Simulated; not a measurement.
Lattice thermal conductivity (direction average) of GaP in the zinc blende structure from the phonon Boltzmann equation with three-phonon and isotope scattering, r2SCAN density-functional theory (plane waves, PAW); third-order constants from a 54-atom supercell out to 5.0 Å, harmonic mesh 6×6×6, k mesh 6×6×6, scattering mesh 17×17×17. Dynamical quadrupoles are not included, which affects long acoustic waves in this non-centrosymmetric crystal.

| T (K) | κ (W/m/K) |
|---|---|
| 200 | 204 |
| 250 | ? |
| 300 | 132 |
| 400 | 99.5 |
| 500 | 80.1 |
| 600 | 67.2 |
| 800 | 50.9 |
| 1000 | 41.1 |

Q: Fit a power law y = A x^b to κ (y) against T (x) over the rows shown, predict the withheld row, and say how far to trust it.

A: With u = ln x and v = ln y, the means are 6.171 and 4.434, Σ(u−ū)(v−v̄) = -1.852 and Σ(u−ū)² = 1.872, so the slope is -0.990 and the intercept 10.54. The largest residual of the fit is 4.1. At x = 250 it predicts 160; the computed value is 160, so the interpolation misses by +0.3 (+0.2 %). The form of the fit is imposed, not derived, and one withheld row is a single test of it.

Computed at 300 K against measurement: lattice thermal conductivity 132 computed, 100 measured W/(m K) (+32 %; Cormac Toher, Corey Oses, Jose J. Plata et al., Physical Review Materials (2017), arXiv:1611.05714).  

Supercell, cutoff and meshes were set by a common rule and not converged for this crystal in particular.

No phase change or melting is allowed for: the numbers belong to this structure as given.

The program is a first-principles code.
